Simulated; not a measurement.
# AlSiH (triplet): one geometry, many settings at scale of all distances = 1.526

Aim: run AlSiH (triplet) at one geometry under a spread of methods and options, and see what each costs and gives.

Computed with an electronic-structure code, Gaussian basis. Level: the settings change from run to run.

16 further runs of the same task are left out: 15 that didn't finish, 1 set aside as unsound or not needed.

## Step 1: The geometry

The geometry derives from a PBE0/def2-TZVP stationary point (not a proven minimum). All distances are scaled together.

3 atoms, charge 0, spin multiplicity 3.

Atoms are counted from 1 here; the program's logs count them from 0.

No contacts short enough for the rule that draws bonds.

As a file:

```xyz
3

Si    0.0000   -0.0549    1.7784
Al    0.0000   -0.0180   -1.8692
H     0.0000    2.0108    0.4813
```

## Step 2: NEVPT4(SD)(2,3)/6-31G

in.yaml reads:

```yaml
crystal:
  periodic: [false, false, false]
  atoms:
    - {symbol: Si, position_ang: [0.000000, -0.054877, 1.778419]}
    - {symbol: Al, position_ang: [0.000000, -0.017996, -1.869165]}
    - {symbol: H, position_ang: [0.000000, 2.010845, 0.481348]}
basis:
  gaussian: {orbitals: 6-31G, fitting: {mean_field: def2-universal-jkfit}}
magnetization: {spin_polarized: false, initial_magnetization: 2}
correlation: {method: fic_nevpt4_sd, electrons: all, active_space: {window: {electrons: 2, orbitals: 3}}}
```

Launch:

```console
$ dft run in.yaml --threads 1 --pin off --events-out ev --progress --plain --max-ram 2393MiB
```

The log of the run:

```text
Functional definition: HF
  name "HF"
  cite "Fock, Z. Phys. 61, 126 (1930) doi:10.1007/BF01340294"
  parent pbe
  exchange = exact_x
  correlation = 0
274 factors; integrals over basis functions are off by at most 1.4e-1 eV
mean field evaluation 1: about -14454.2986 eV, gradient 6.2e0 eV
mean field evaluation 2: about -14454.7624 eV, gradient 1.6e0 eV
mean field evaluation 4: about -14454.8390 eV, gradient 4.3e-1 eV
mean field evaluation 8: about -14454.8471 eV, gradient 2.0e-6 eV
mean field evaluation 16: about -14453.9681 eV, gradient 2.2e0 eV
mean field evaluation 32: about -14454.8247 eV, gradient 1.2e0 eV
mean field evaluation 64: about -14453.7969 eV, gradient 7.4e-4 eV
mean field -14454.84710770 eV, -531.2058333609 hartree, gradient 2.0e-6 eV, S^2 2.000000; 14 other end points of the search recorded, 0 dependent functions left out
reference -14454.84710770 eV, -531.2058333609 hartree; 15, 13 occupied and 13, 15 virtual orbitals, 274 factors
state -14454.84710770 eV, -531.2058333609 hartree
state -14454.84710770 eV, -531.2058333609 hartree; corrected -14457.57734794 eV, -531.3061678389 hartree
WARN: 1 active orbitals are nearly empty or full. The corrections depend on them more than the energy does, and are more stable in an active space without them
Total energy: -14457.57734794 eV, -531.3061678389 hartree
```

It took 1.7 s on 1 thread of Intel Xeon Platinum 8488C, shared host.

From the report: 4 determinants; active occupations 1.00, 1.00, 0.00. The report marks this result as in doubt.

## Step 3: CASCI(4,4)/6-31G

in.yaml reads:

```yaml
crystal:
  periodic: [false, false, false]
  atoms:
    - {symbol: Si, position_ang: [0.000000, -0.054877, 1.778419]}
    - {symbol: Al, position_ang: [0.000000, -0.017996, -1.869165]}
    - {symbol: H, position_ang: [0.000000, 2.010845, 0.481348]}
basis:
  gaussian: {orbitals: 6-31G}
magnetization: {spin_polarized: false, initial_magnetization: 2}
correlation: {active_space: {window: {electrons: 4, orbitals: 4}, fixed_orbitals: true}}
```

Same command.

The log of the run:

```text
Functional definition: HF
  name "HF"
  cite "Fock, Z. Phys. 61, 126 (1930) doi:10.1007/BF01340294"
  parent pbe
  exchange = exact_x
  correlation = 0
310 factors; integrals over basis functions are off by at most 1.8e-4 eV
mean field evaluation 1: about -14454.2978 eV, gradient 6.2e0 eV
mean field evaluation 2: about -14454.2986 eV, gradient 6.2e0 eV
mean field evaluation 4: about -14454.8197 eV, gradient 1.3e0 eV
mean field evaluation 8: about -14454.8456 eV, gradient 1.2e-1 eV
mean field evaluation 16: about -14454.8470 eV, gradient 2.5e-6 eV
mean field evaluation 32: about -14454.8469 eV, gradient 2.2e-2 eV
mean field evaluation 64: about -14454.8178 eV, gradient 9.6e-1 eV
mean field evaluation 96: about -14453.4375 eV, gradient 2.9e0 eV
mean field -14454.84695461 eV, -531.2058277346 hartree, gradient 2.5e-6 eV, S^2 2.000000; 12 other end points of the search recorded, 0 dependent functions left out
reference -14454.84695461 eV, -531.2058277346 hartree; 15, 13 occupied and 13, 15 virtual orbitals, 310 factors
state -14454.84754527 eV, -531.2058494410 hartree
Total energy: -14454.84754527 eV, -531.2058494410 hartree
```

Run time: 0.69 s. Hardware: 1 thread of Intel Xeon Platinum 8488C, shared host.

From the report: 16 determinants; active occupations 2.00, 1.00, 1.00, 0.00.

## Step 4: MRCISD+Q(relaxed)(2,6)/6-31G

in.yaml: that of step 3 with these lines changed.

```diff
@@ -9,2 +9,2 @@
 magnetization: {spin_polarized: false, initial_magnetization: 2}
-correlation: {active_space: {window: {electrons: 4, orbitals: 4}, fixed_orbitals: true}}
+correlation: {method: fic_mrcisd_q_relaxed, electrons: outside_noble_gas, active_space: {window: {electrons: 2, orbitals: 6}}}
```

The command is unchanged.

The log of the run (excerpt; [...] marks lines left out):

```text
Functional definition: HF
  name "HF"
  cite "Fock, Z. Phys. 61, 126 (1930) doi:10.1007/BF01340294"
  parent pbe
[...]
310 factors; integrals over basis functions are off by at most 1.8e-4 eV
[...]
mean field -14454.84695461 eV, -531.2058277346 hartree, gradient 2.5e-6 eV, S^2 2.000000; 12 other end points of the search recorded, 0 dependent functions left out
reference -14454.84695461 eV, -531.2058277346 hartree; 15, 13 occupied and 13, 15 virtual orbitals, 310 factors
state -14454.92800137 eV, -531.2088061481 hartree
contracted CI cycle   1: correlation 0.00000000 eV, 0.0000000000 hartree, residual 7.42e0 eV
contracted CI cycle   2: correlation -2.20723058 eV, -0.0811142276 hartree, residual 2.09e0 eV
contracted CI cycle   3: correlation -2.41241413 eV, -0.0886545840 hartree, residual 7.85e-1 eV
contracted CI cycle   4: correlation -2.43640131 eV, -0.0895360967 hartree, residual 3.00e-1 eV
contracted CI cycle   5: correlation -2.44073168 eV, -0.0896952347 hartree, residual 1.34e-1 eV
contracted CI cycle   6: correlation -2.44162752 eV, -0.0897281563 hartree, residual 5.65e-2 eV
contracted CI cycle   7: correlation -2.44182981 eV, -0.0897355903 hartree, residual 2.93e-2 eV
contracted CI cycle   8: correlation -2.44187827 eV, -0.0897373711 hartree, residual 1.35e-2 eV
contracted CI cycle   9: correlation -2.44188798 eV, -0.0897377280 hartree, residual 6.21e-3 eV
contracted CI cycle  10: correlation -2.44188992 eV, -0.0897377992 hartree, residual 2.49e-3 eV
contracted CI cycle  11: correlation -2.44189024 eV, -0.0897378110 hartree, residual 1.02e-3 eV
contracted CI cycle  12: correlation -2.44189029 eV, -0.0897378129 hartree, residual 4.54e-4 eV
state -14454.92800137 eV, -531.2088061481 hartree; corrected -14457.73087342 eV, -531.3118097963 hartree
Total energy: -14457.73087342 eV, -531.3118097963 hartree
```

Run time: 3 s. Hardware: 1 thread of Intel Xeon Platinum 8488C, shared host.

From the report: 18 determinants; active occupations 0.99, 0.99, 0.01, 0.01, 0.00, 0.00.

## Step 5: CCSD on UHF/6-31G

in.yaml reads:

```yaml
crystal:
  periodic: [false, false, false]
  atoms:
    - {symbol: Si, position_ang: [0.000000, -0.054877, 1.778419]}
    - {symbol: Al, position_ang: [0.000000, -0.017996, -1.869165]}
    - {symbol: H, position_ang: [0.000000, 2.010845, 0.481348]}
basis:
  gaussian: {orbitals: 6-31G}
magnetization: {spin_polarized: true, initial_magnetization: 2}
correlation: {method: ccsd, electrons: outside_noble_gas}
scf: {lower_state_search: light}
```

The command is unchanged.

The log of the run (excerpt; [...] marks lines left out):

```text
Functional definition: HF
  name "HF"
  cite "Fock, Z. Phys. 61, 126 (1930) doi:10.1007/BF01340294"
  parent pbe
[...]
310 factors; integrals over basis functions are off by at most 1.8e-4 eV
[...]
mean field -14455.13218676 eV, -531.2163098231 hartree, gradient 3.4e-6 eV, S^2 2.511135; 30 other end points of the search recorded, 0 dependent functions left out
determinant -14455.13218676 eV, -531.2163098231 hartree, with singles and doubles -14457.55172130 eV, -531.3052260772 hartree
determinant -14454.64466069 eV, -531.1983935702 hartree, with singles and doubles -14457.24522226 eV, -531.2939624454 hartree
determinant -14454.45938395 eV, -531.1915847758 hartree, with singles and doubles -14456.52746473 eV, -531.2675853425 hartree
determinant -14454.39479828 eV, -531.1892112962 hartree, with singles and doubles -14456.50408460 eV, -531.2667261386 hartree
[...]
determinant -14451.95527458 eV, -531.0995604539 hartree, with singles and doubles -14456.64665638 eV, -531.2719655549 hartree
determinant -14455.13218676 eV, -531.2163098231 hartree, with singles and doubles -14457.57386300 eV, -531.3060397697 hartree
determinant -14454.64466069 eV, -531.1983935702 hartree, with singles and doubles -14457.50779666 eV, -531.3036118764 hartree
10 core orbitals not correlated: weight in the atoms' cores, before any rotation towards them, 1.000 or more for the frozen orbitals, at most 0.000 for the correlated occupied ones
reference -14455.13218676 eV, -531.2163098231 hartree; 5, 3 occupied and 13, 15 virtual orbitals, 310 factors
second order -1.32575213 eV of doubles, -0.00000000 eV of singles
cycle   1  -2.44167654 eV  change   -3.0e-7 eV  update   3.3e-6
WARN: the results are in doubt because among natural orbitals full CI differs from the method by -0.122 eV
Total energy: -14457.57386330 eV, -531.3060397808 hartree
In doubt: among natural orbitals full CI differs from the method by -0.122 eV
```

Run time: 6 s. Hardware: 1 thread of Intel Xeon Platinum 8488C, shared host.

From the report: ⟨S²⟩ of the determinant 2.511 (pure triplet: 2.00); correlation -2.4417 eV; T1 0.092; largest double amplitude 0.17. The determinant is far from a pure spin state, so its energy mixes those of several spin states (harmless only where they are near-degenerate, as at dissociation). Mind the lines of doubt at the end of the log.

## Step 6: CCSD on UHF/6-31G

in.yaml: that of step 5 with these lines changed.

```diff
@@ -9,3 +9,2 @@
 magnetization: {spin_polarized: true, initial_magnetization: 2}
-correlation: {method: ccsd, electrons: outside_noble_gas}
-scf: {lower_state_search: light}
+correlation: {method: ccsd, electrons: valence}
```

The command is unchanged.

The log of the run (excerpt; [...] marks lines left out):

```text
Functional definition: HF
  name "HF"
  cite "Fock, Z. Phys. 61, 126 (1930) doi:10.1007/BF01340294"
  parent pbe
[...]
310 factors; integrals over basis functions are off by at most 1.8e-4 eV
[...]
mean field -14455.13218676 eV, -531.2163098231 hartree, gradient 3.4e-6 eV, S^2 2.511135; 30 other end points of the search recorded, 0 dependent functions left out
determinant -14455.13218676 eV, -531.2163098231 hartree, with singles and doubles -14457.55172130 eV, -531.3052260772 hartree
determinant -14454.64466069 eV, -531.1983935702 hartree, with singles and doubles -14457.24522226 eV, -531.2939624454 hartree
determinant -14454.45938395 eV, -531.1915847758 hartree, with singles and doubles -14456.52746473 eV, -531.2675853425 hartree
determinant -14454.39479828 eV, -531.1892112962 hartree, with singles and doubles -14456.50408460 eV, -531.2667261386 hartree
[...]
determinant -14451.95527458 eV, -531.0995604539 hartree, with singles and doubles -14456.64665638 eV, -531.2719655549 hartree
determinant -14455.13218676 eV, -531.2163098231 hartree, with singles and doubles -14457.57386300 eV, -531.3060397697 hartree
determinant -14454.64466069 eV, -531.1983935702 hartree, with singles and doubles -14457.50779666 eV, -531.3036118764 hartree
10 core orbitals not correlated: weight in the atoms' cores, before any rotation towards them, 1.000 or more for the frozen orbitals, at most 0.000 for the correlated occupied ones
reference -14455.13218676 eV, -531.2163098231 hartree; 5, 3 occupied and 13, 15 virtual orbitals, 310 factors
second order -1.32575213 eV of doubles, -0.00000000 eV of singles
cycle   1  -2.44167654 eV  change   -3.0e-7 eV  update   3.3e-6
WARN: the results are in doubt because among natural orbitals full CI differs from the method by -0.122 eV
Total energy: -14457.57386330 eV, -531.3060397808 hartree
In doubt: among natural orbitals full CI differs from the method by -0.122 eV
```

Wall time 6 s (1 thread of Intel Xeon Platinum 8488C, shared host).

From the report: ⟨S²⟩ of the determinant 2.511 (pure triplet: 2.00); correlation -2.4417 eV; T1 0.092; largest double amplitude 0.17. The determinant is far from a pure spin state, so its energy mixes those of several spin states (harmless only where they are near-degenerate, as at dissociation). Mind the lines of doubt at the end of the log.

## Step 7: BCCD/aug-cc-pVDZ

in.yaml: that of step 6 with these lines changed.

```diff
@@ -7,4 +7,6 @@
 basis:
-  gaussian: {orbitals: 6-31G}
+  gaussian: {orbitals: aug-cc-pVDZ}
 magnetization: {spin_polarized: true, initial_magnetization: 2}
-correlation: {method: ccsd, electrons: valence}
+hamiltonian: {xc: {name: B3LYP}}
+correlation: {method: bccd, electrons: outside_noble_gas, diis_vectors: 12}
+scf: {omitted_lower_state_checks: [cluster_reference]}
```

Launched as before.

The log of the run (excerpt; [...] marks lines left out):

```text
Functional definition: B3LYP
  name "B3LYP"
  cite "Stephens, Devlin, Chabalowski & Frisch, J. Phys. Chem. 98, 11623 (1994) doi:10.1021/j100096a001"
  cite "Becke, Phys. Rev. A 38, 3098 (1988) doi:10.1103/PhysRevA.38.3098"
  cite "Lee, Yang & Parr, Phys. Rev. B 37, 785 (1988) doi:10.1103/PhysRevB.37.785"
  cite "Vosko, Wilk & Nusair, Can. J. Phys. 58, 1200 (1980) doi:10.1139/p80-159"
[...]
636 factors; integrals over basis functions are off by at most 4.9e-4 eV
[...]
mean field -14486.59760586 eV, -532.3726426468 hartree, gradient 4.2e-6 eV, S^2 2.012963; 11 other end points of the search recorded, 0 dependent functions left out
10 core orbitals not correlated: weight in the atoms' cores, before any rotation towards them, 1.000 or more for the frozen orbitals, at most 0.000 for the correlated occupied ones
reference -14455.78123643 eV, -531.2401619584 hartree; 5, 3 occupied and 48, 50 virtual orbitals, 636 factors
second order -3.58522826 eV of doubles, -0.27690271 eV of singles
cycle   1  -4.39057590 eV  change   -5.4e-1 eV  update   1.0e-1
[...]
cycle  16  -4.73022008 eV  change    1.2e-6 eV  update   9.5e-6
WARN: the results are in doubt because among natural orbitals full CI differs from the method by -0.122 eV
Total energy: -14460.51145651 eV, -531.4139943401 hartree
In doubt: among natural orbitals full CI differs from the method by -0.122 eV
Checks for a lower state left out: cluster_reference
```

Run time: 13 s. Hardware: 1 thread of Intel Xeon Platinum 8488C, shared host.

From the report: ⟨S²⟩ of the determinant 2.013 (pure triplet: 2.00); correlation -4.7302 eV; largest double amplitude 0.07. The program marks this result as in doubt; its last lines say why.

## Step 8: All runs side by side

Where basis and cores are those of an earlier FCI/6-31G run (-14457.7393 eV), and the state is the same kind, the miss against it is given. † marks a result that the program doubts.

| level | correlated | functions | energy (eV) | from FCI (meV) | time |
| --- | --- | --- | --- | --- | --- |
| NEVPT4(SD)(2,3)/6-31G † | all | 28 | -14457.5773 |  | 1.7 s |
| CASCI(4,4)/6-31G |  | 28 | -14454.8475 | 2891.7 | 0.69 s |
| MRCISD+Q(relaxed)(2,6)/6-31G | outside noble gas | 28 | -14457.7309 | 8.4 | 3 s |
| CCSD on UHF/6-31G † | outside noble gas | 28 | -14457.5739 | 165.4 | 6 s |
| CCSD on UHF/6-31G † | valence | 28 | -14457.5739 | 165.4 | 6 s |
| BCCD/aug-cc-pVDZ (on B3LYP orbitals) † | outside noble gas | 63 | -14460.5115 |  | 13 s |

## Step 9: Outcome

| quantity | value |
| --- | --- |
| runs | 6 |
| quickest | CASCI(4,4)/6-31G, 0.69 s |
| slowest | BCCD/aug-cc-pVDZ (on B3LYP orbitals) †, 13 s |

In words: Total energies in different bases, with other cores or another treatment of relativity can't be set against each other. BCCD/aug-cc-pVDZ (on B3LYP orbitals) † took 18 times as long as CASCI(4,4)/6-31G; the jobs differ in more than the method. Among the correlated runs with a miss given, it spans +8 to +165 meV. Hartree-Fock, CASSCF and CASCI lack dynamic correlation by design.
